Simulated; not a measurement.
# BH3+ (doublet): one geometry, many settings at scale of all distances = 1.106

Aim: run BH3+ (doublet) at one geometry under a spread of methods and options, and see what each costs and gives.

Program: an electronic-structure code, Gaussian basis. Level of theory: the settings change from run to run. These are calculated values, not measurements.

16 further runs of the same task are left out: 12 that didn't finish, 4 set aside as unsound or not needed.

## Step 1: What is computed

The geometry derives from a PBE0/def2-TZVP stationary point (not a proven minimum). All distances are scaled together.

4 atoms, charge 1, spin multiplicity 2.

Atoms are counted from 1 here; the program's logs count them from 0.

Bond lengths: B1–H2 1.411 Å, B1–H3 1.299 Å, B1–H4 1.411 Å. Angles: H2–B1–H3 145.8°, H2–B1–H4 68.5°, H3–B1–H4 145.8°.

Geometry (Å):

```tsv
atom	x (Å)	y (Å)	z (Å)
B1	0.0000	0.0000	0.0754
H2	0.0000	0.7939	-1.0912
H3	0.0000	0.0000	1.3740
H4	0.0000	-0.7939	-1.0912
```

## Step 2: CASSCF(1,10)/6-31G*

File in.yaml:

```yaml
crystal:
  periodic: [false, false, false]
  atoms:
    - {symbol: B, position_ang: [0.000000, 0.000000, 0.075363]}
    - {symbol: H, position_ang: [0.000000, 0.793869, -1.091186]}
    - {symbol: H, position_ang: [0.000000, 0.000000, 1.374043]}
    - {symbol: H, position_ang: [0.000000, -0.793869, -1.091186]}
basis:
  gaussian: {orbitals: "6-31G*"}
total_charge: 1
magnetization: {spin_polarized: false, initial_magnetization: 1}
hamiltonian: {pseudopotentials: {relativity: scalar}}
correlation: {active_space: {window: {electrons: 1, orbitals: 10}, states: [{multiplicity: 2, weights: [1, 1]}], root: 1}}
output: {forces: true}
```

On the command line:

```
> dft run in.yaml --threads 1 --pin off --events-out ev --progress --plain --max-ram 2393MiB
```

Output:

```text
Functional definition: HF
  name "HF"
  cite "Fock, Z. Phys. 61, 126 (1930) doi:10.1007/BF01340294"
  parent pbe
  exchange = exact_x
  correlation = 0
388 factors; integrals over basis functions are off by at most 1.9e-7 eV
mean field evaluation 1: about -705.8798 eV, gradient 8.0e0 eV
mean field evaluation 2: about -705.8800 eV, gradient 8.0e0 eV
mean field evaluation 4: about -706.2534 eV, gradient 3.0e-1 eV
mean field evaluation 8: about -706.2539 eV, gradient 6.1e-4 eV
mean field -706.25392758 eV, -25.9543531223 hartree, gradient 1.9e-6 eV, S^2 0.750000; 0 other end points of the search recorded, 0 dependent functions left out
reference -706.25392758 eV, -25.9543531223 hartree; 4, 3 occupied and 17, 18 virtual orbitals, 388 factors
state -706.19983289 eV, -25.9523651791 hartree
state -701.41860019 eV, -25.7766581184 hartree
the calculation of the forces begins
Total energy: -701.41860019 eV, -25.7766581184 hartree
Relativity: scalar
Atom 0 at     0.000000     0.000000     0.075363 Å, force     0.000000     0.000001     5.538806 eV/Å
Atom 1 at     0.000000     0.793869    -1.091186 Å, force    -0.000000    -3.274710    -1.232457 eV/Å
Atom 2 at     0.000000     0.000000     1.374043 Å, force     0.000000    -0.000000    -3.073892 eV/Å
Atom 3 at     0.000000    -0.793869    -1.091186 Å, force    -0.000000     3.274710    -1.232457 eV/Å
Dipole moment:    -0.000000    -0.000000    -0.756455 e Å
```

Run time: 0.39 s. Hardware: 1 thread of Arm Neoverse V1, shared host.

From the report: 10 determinants; active occupations (of the averaged states) 0.50, 0.50, 0.00, 0.00, 0.00, 0.00, 0.00, 0.00, 0.00, 0.00.

## Step 3: CCSD(T)/6-31++G**

File in.yaml:

```yaml
crystal:
  periodic: [false, false, false]
  atoms:
    - {symbol: B, position_ang: [0.000000, 0.000000, 0.075363]}
    - {symbol: H, position_ang: [0.000000, 0.793869, -1.091186]}
    - {symbol: H, position_ang: [0.000000, 0.000000, 1.374043]}
    - {symbol: H, position_ang: [0.000000, -0.793869, -1.091186]}
basis:
  gaussian: {orbitals: "6-31++G**"}
total_charge: 1
magnetization: {spin_polarized: true, initial_magnetization: 1}
hamiltonian: {xc: {name: r2SCAN}}
correlation: {method: ccsd_t, electrons: all}
```

The command is unchanged.

Output (excerpt; [...] marks lines left out):

```text
Functional definition: r2SCAN
  name "r2SCAN"
  cite "Furness, Kaplan, Ning, Perdew & Sun, J. Phys. Chem. Lett. 11, 8208 (2020) doi:10.1021/acs.jpclett.0c02405"
  cite "Furness, Kaplan, Ning, Perdew & Sun, J. Phys. Chem. Lett. 11, 9248 (2020) doi:10.1021/acs.jpclett.0c03077"
  parent r2scan
[...]
338 factors; integrals over basis functions are off by at most 1.8e-3 eV
[...]
mean field -710.92380789 eV, -26.1259680584 hartree, gradient 1.8e-6 eV, S^2 0.757177; 0 other end points of the search recorded, 0 dependent functions left out
reference -706.24796697 eV, -25.9541340742 hartree; 4, 3 occupied and 33, 34 virtual orbitals, 338 factors
second order -2.11728945 eV of doubles, -0.08294381 eV of singles
cycle   1  -2.54455777 eV  change   -3.4e-1 eV  update   4.3e-2
[...]
cycle   9  -2.69193000 eV  change    1.7e-6 eV  update   5.4e-6
perturbative correction -0.04784671 eV, -0.0017583343 hartree
Total energy: -708.98774368 eV, -26.0548190112 hartree
```

Run time: 1.6 s. Hardware: 1 thread of Arm Neoverse V1, shared host.

From the report: ⟨S²⟩ of the determinant 0.757 (pure doublet: 0.75); correlation -2.7398 eV; T1 0.011; largest double amplitude 0.04. The orbitals are Kohn-Sham ones, so correlation energy and T1 don't compare with those on Hartree-Fock orbitals.

## Step 4: CISD/6-31G*

File in.yaml:

```yaml
crystal:
  periodic: [false, false, false]
  atoms:
    - {symbol: B, position_ang: [0.000000, 0.000000, 0.075363]}
    - {symbol: H, position_ang: [0.000000, 0.793869, -1.091186]}
    - {symbol: H, position_ang: [0.000000, 0.000000, 1.374043]}
    - {symbol: H, position_ang: [0.000000, -0.793869, -1.091186]}
basis:
  gaussian: {orbitals: "6-31G*", fitting: {mean_field: def2-universal-jkfit}}
total_charge: 1
magnetization: {spin_polarized: false, initial_magnetization: 1}
correlation: {active_space: {ras: {orbitals: [2, 1, 17], electrons: 5, max_holes: 2, max_particles: 2}, fixed_orbitals: true}}
accuracy: high
```

The command is unchanged.

Output:

```text
Functional definition: HF
  name "HF"
  cite "Fock, Z. Phys. 61, 126 (1930) doi:10.1007/BF01340294"
  parent pbe
  exchange = exact_x
  correlation = 0
129 factors; integrals over basis functions are off by at most 9.7e-2 eV
mean field evaluation 1: about -705.7052 eV, gradient 8.0e0 eV
mean field evaluation 2: about -706.0511 eV, gradient 2.1e0 eV
mean field evaluation 4: about -706.0787 eV, gradient 3.0e-1 eV
mean field evaluation 8: about -706.0793 eV, gradient 7.5e-9 eV
mean field -706.07929855 eV, -25.9479356239 hartree, gradient 7.5e-9 eV, S^2 0.750000; 0 other end points of the search recorded, 0 dependent functions left out
reference -706.07929855 eV, -25.9479356239 hartree; 4, 3 occupied and 17, 18 virtual orbitals, 129 factors
state -708.30469903 eV, -26.0297175831 hartree
Total energy: -708.30469903 eV, -26.0297175831 hartree
```

Wall time 0.36 s (1 thread of Arm Neoverse V1, shared host).

From the report: 1,118 determinants.

## Step 5: CCSDT(Q) on ROHF/def2-SVP

File in.yaml:

```yaml
crystal:
  periodic: [false, false, false]
  atoms:
    - {symbol: B, position_ang: [0.000000, 0.000000, 0.075363]}
    - {symbol: H, position_ang: [0.000000, 0.793869, -1.091186]}
    - {symbol: H, position_ang: [0.000000, 0.000000, 1.374043]}
    - {symbol: H, position_ang: [0.000000, -0.793869, -1.091186]}
basis:
  gaussian: {orbitals: def2-SVP}
total_charge: 1
magnetization: {spin_polarized: false, initial_magnetization: 1}
correlation: {method: ccsdt_q, electrons: outside_noble_gas}
```

Same command.

Output (excerpt; [...] marks lines left out):

```text
Functional definition: HF
  name "HF"
  cite "Fock, Z. Phys. 61, 126 (1930) doi:10.1007/BF01340294"
  parent pbe
[...]
513 factors; integrals over basis functions are off by at most 2.0e-7 eV
[...]
mean field -705.74462232 eV, -25.9356364994 hartree, gradient 1.1e-6 eV, S^2 0.750000; 0 other end points of the search recorded, 0 dependent functions left out
[...]
1 core orbitals not correlated: weight in the atoms' cores, before any rotation towards them, 1.000 or more for the frozen orbitals, at most 0.000 for the correlated occupied ones
reference -705.74462232 eV, -25.9356364994 hartree; 3, 2 occupied and 25, 26 virtual orbitals, 513 factors
second order -1.97270950 eV of doubles, -0.06939023 eV of singles
cycle   1  -2.45797814 eV  change   -4.1e-1 eV  update   4.9e-2
[...]
cycle  13  -2.68670014 eV  change    4.6e-7 eV  update   1.7e-7
perturbative correction -0.00072231 eV, -0.0000265445 hartree
Total energy: -708.43204477 eV, -26.0343974529 hartree
```

It took 2.4 s on 1 thread of Arm Neoverse V1, shared host.

From the report: correlation -2.6874 eV; T1 0.019; largest double amplitude 0.05.

## Step 6: MP2 on ROHF/aug-cc-pVDZ

in.yaml: that of step 5 with these lines changed.

```diff
@@ -8,5 +8,7 @@
 basis:
-  gaussian: {orbitals: def2-SVP}
+  gaussian: {orbitals: aug-cc-pVDZ}
 total_charge: 1
 magnetization: {spin_polarized: false, initial_magnetization: 1}
-correlation: {method: ccsdt_q, electrons: outside_noble_gas}
+correlation: {method: mp2, electrons: outside_noble_gas}
+scf: {lower_state_search: off}
+output: {forces: true}
```

Same command.

Output (excerpt; [...] marks lines left out):

```text
Functional definition: HF
  name "HF"
  cite "Fock, Z. Phys. 61, 126 (1930) doi:10.1007/BF01340294"
  parent pbe
[...]
480 factors; integrals over basis functions are off by at most 1.6e-3 eV
[...]
mean field -706.39805826 eV, -25.9596498272 hartree, gradient 4.9e-7 eV, S^2 0.750000; 0 other end points of the search recorded, 0 dependent functions left out
1 core orbitals not correlated: weight in the atoms' cores, before any rotation towards them, 1.000 or more for the frozen orbitals, at most 0.000 for the correlated occupied ones
reference -706.39805826 eV, -25.9596498272 hartree; 3, 2 occupied and 46, 47 virtual orbitals, 480 factors
second order -2.01894615 eV of doubles, -0.07596442 eV of singles
[...]
Total energy: -708.49296883 eV, -26.0366363707 hartree
Atom 0 at     0.000000     0.000000     0.075363 Å, force    -0.000000    -0.000000    -0.438009 eV/Å
Atom 1 at     0.000000     0.793869    -1.091186 Å, force     0.000000    -0.884328     1.436714 eV/Å
Atom 2 at     0.000000     0.000000     1.374043 Å, force     0.000000    -0.000000    -2.435419 eV/Å
Atom 3 at     0.000000    -0.793869    -1.091186 Å, force     0.000000     0.884328     1.436714 eV/Å
Dipole moment:     0.000000     0.000000    -0.213855 e Å
Checks for a lower state left out: starts, cluster_reference, orbital_swaps, neighbouring_geometries, increment
```

Run time: 0.39 s. Hardware: 1 thread of Arm Neoverse V1, shared host.

## Step 7: CCSDT/def2-TZVP

in.yaml: that of step 6 with these lines changed.

```diff
@@ -8,6 +8,7 @@
 basis:
-  gaussian: {orbitals: aug-cc-pVDZ}
+  gaussian: {orbitals: def2-TZVP}
 total_charge: 1
 magnetization: {spin_polarized: false, initial_magnetization: 1}
-correlation: {method: mp2, electrons: outside_noble_gas}
+hamiltonian: {xc: {name: PBE0}}
+correlation: {method: ccsdt, electrons: outside_noble_gas, diis_vectors: 2}
 scf: {lower_state_search: off}
```

Same command.

Output (excerpt; [...] marks lines left out):

```text
Functional definition: PBE0
  name "PBE0"
  cite "Adamo & Barone, J. Chem. Phys. 110, 6158 (1999) doi:10.1063/1.478522"
  cite "Perdew, Burke & Ernzerhof, Phys. Rev. Lett. 77, 3865 (1996) doi:10.1103/PhysRevLett.77.3865"
  parent pbe
[...]
691 factors; integrals over basis functions are off by at most 2.5e-7 eV
[...]
mean field -710.54327227 eV, -26.1119836325 hartree, gradient 1.4e-6 eV, S^2 0.750000; 0 other end points of the search recorded, 0 dependent functions left out
1 core orbitals not correlated: weight in the atoms' cores, before any rotation towards them, 1.000 or more for the frozen orbitals, at most 0.000 for the correlated occupied ones
reference -706.42995562 eV, -25.9608220334 hartree; 3, 2 occupied and 45, 46 virtual orbitals, 691 factors
second order -2.30254969 eV of doubles, -0.14315588 eV of singles
cycle   1  -2.83047799 eV  change   -3.8e-1 eV  update   4.9e-2
[...]
cycle  19  -3.06831927 eV  change   -1.7e-7 eV  update   1.8e-7
[...]
Total energy: -709.49827489 eV, -26.0735806870 hartree
Atom 0 at     0.000000     0.000000     0.075363 Å, force     0.000000     0.000000    -0.439434 eV/Å
Atom 1 at     0.000000     0.793869    -1.091186 Å, force     0.000000    -0.836159     1.442816 eV/Å
Atom 2 at     0.000000     0.000000     1.374043 Å, force     0.000000     0.000000    -2.446198 eV/Å
Atom 3 at     0.000000    -0.793869    -1.091186 Å, force     0.000000     0.836159     1.442816 eV/Å
Dipole moment:     0.000000    -0.000000    -0.213370 e Å
Checks for a lower state left out: starts, cluster_reference, orbital_swaps, neighbouring_geometries, increment
```

Run time: 46 s. Hardware: 1 thread of Arm Neoverse V1, shared host; peak memory 0.57 GiB.

From the report: correlation -3.0683 eV; T1 0.020; largest double amplitude 0.05. The orbitals are Kohn-Sham ones, so correlation energy and T1 don't compare with those on Hartree-Fock orbitals.

## Step 8: The runs in one table

Where basis and cores are those of an earlier FCI/aug-cc-pVDZ run (-709.1706 eV), and the state is the same kind, the miss against it is given.

```tsv
level	correlated	functions	energy (eV)	from FCI (meV)	time
CASSCF(1,10)/6-31G* (excited root 1 of an average, relativity set)		21	-701.4186		0.39 s
CCSD(T)/6-31++G** (on r2SCAN orbitals)	all	37	-708.9877		1.6 s
CISD/6-31G*	valence	21	-708.3047		0.36 s
CCSDT(Q) on ROHF/def2-SVP	outside noble gas	29	-708.4320		2.4 s
MP2 on ROHF/aug-cc-pVDZ	outside noble gas	50	-708.4930	677.6	0.39 s
CCSDT/def2-TZVP (on PBE0 orbitals)	outside noble gas	49	-709.4983		46 s
```

## Step 9: Summary of results

```
quantity                                     value
    runs                                         6
quickest                       CISD/6-31G*, 0.36 s
 slowest  CCSDT/def2-TZVP (on PBE0 orbitals), 46 s
```

Total energies in different bases, with other cores or another treatment of relativity can't be set against each other. CCSDT/def2-TZVP (on PBE0 orbitals) took 128 times as long as CISD/6-31G*; the jobs differ in more than the method.
